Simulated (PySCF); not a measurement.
Published values to compare with (the computed states carry no symmetry labels, so the two lists aren't matched line by line):

| state | E (eV) | f | kind of transition | source |
| --- | --- | --- | --- | --- |
| 3Bg(n→π*) | 2.29 |  | vertical absorption | [1] |
| 3Bu(π→π*) | 2.80 |  | vertical absorption | [1] |
| 1Bg(n→π*) | 2.87 |  | vertical absorption | [1] |
| 3Ag(π→π*) | 3.92 |  | vertical absorption | [1] |
| 3Bu(π→π*) | 4.22 |  | vertical absorption | [1] |
| 1Bu(π→π*) | 4.23 |  | vertical absorption | [1] |
| 3Ag(π→π*) | 4.28 |  | vertical absorption | [1] |
| 1Ag(π→π*) | 4.44 |  | vertical absorption | [1] |
| 1Bu(π→π*) | 4.45 |  | vertical absorption | [1] |
| 1Ag(π→π*) | 5.18 |  | vertical absorption | [1] |

[1] computed, theoretical best estimate (aug-cc-pVTZ), gas; Knysh, Lipparini, Blondel, Duchemin, Blase, Loos, Jacquemin, reference CC3 energies for organic chromophores (2024), arXiv:2407.09060

Species: azobenzene, C₁₂H₁₀N₂.
Structure used (PBE0-D3(BJ)/def2-SVP), in Å, numbered top down from 1:
```xyz
24
C12H10N2 angstrom
C      4.5059    0.1090   -0.3994
C      3.8547   -0.2098   -1.5901
C      2.4645   -0.2752   -1.6228
C      1.7215   -0.0219   -0.4648
N      0.3230   -0.1128   -0.5997
N     -0.3311    0.1120    0.4355
C     -1.7293    0.0211    0.2994
C     -2.3854   -0.2894   -0.9020
C     -3.7717   -0.3531   -0.9291
C     -4.5136   -0.1101    0.2317
C     -3.8629    0.1982    1.4255
C     -2.4728    0.2642    1.4593
C      2.3782    0.2991    0.7336
C      3.7645    0.3627    0.7595
H      5.5969    0.1612   -0.3704
H      4.4327   -0.4081   -2.4956
H      1.9212   -0.5223   -2.5372
H     -1.7803   -0.4741   -1.7907
H     -4.2863   -0.5944   -1.8626
H     -5.6046   -0.1622    0.2018
H     -4.4413    0.3883    2.3325
H     -1.9300    0.5036    2.3760
H      1.7735    0.4920    1.6207
H      4.2796    0.6125    1.6904
```

Method used: TDDFT B3LYP/def2-SVPD, vertical, gas phase, core orbitals frozen in the response (PySCF).

Computed singlets: 2.49 eV (f 0.000); 3.71 eV (f 0.773); 4.07 eV (f 0.053); 4.07 eV (f 0.001); 4.78 eV (f 0.000); 4.90 eV (f 0.000); 4.96 eV (f 0.000); 5.20 eV (f 0.000); 5.36 eV (f 0.164); 5.39 eV (f 0.000). Computed triplets (Tamm–Dancoff): 1.84, 2.47, 3.59, 3.61 eV.

How does the lowest computed singlet compare with the best estimate listed for the lowest singlet (vertical absorption)?

2.49 eV against 2.87 eV for 1Bg(n→π*) [1]: a difference of -0.38 eV. Geometry and basis of the two calculations needn't be the same.

How does the lowest computed triplet compare with the best estimate listed for the lowest triplet (vertical absorption)?

1.84 eV against 2.29 eV for 3Bg(n→π*) [1]: a difference of -0.44 eV. Geometry and basis of the two calculations needn't be the same.

One conformer stands for the species.

The TDDFT B3LYP/def2-SVPD run behind this (24 atoms in its input) needed 2 min (wall time) on 2 threads of Intel Xeon, with a peak memory of 2.1 GiB. The host was shared with other jobs.
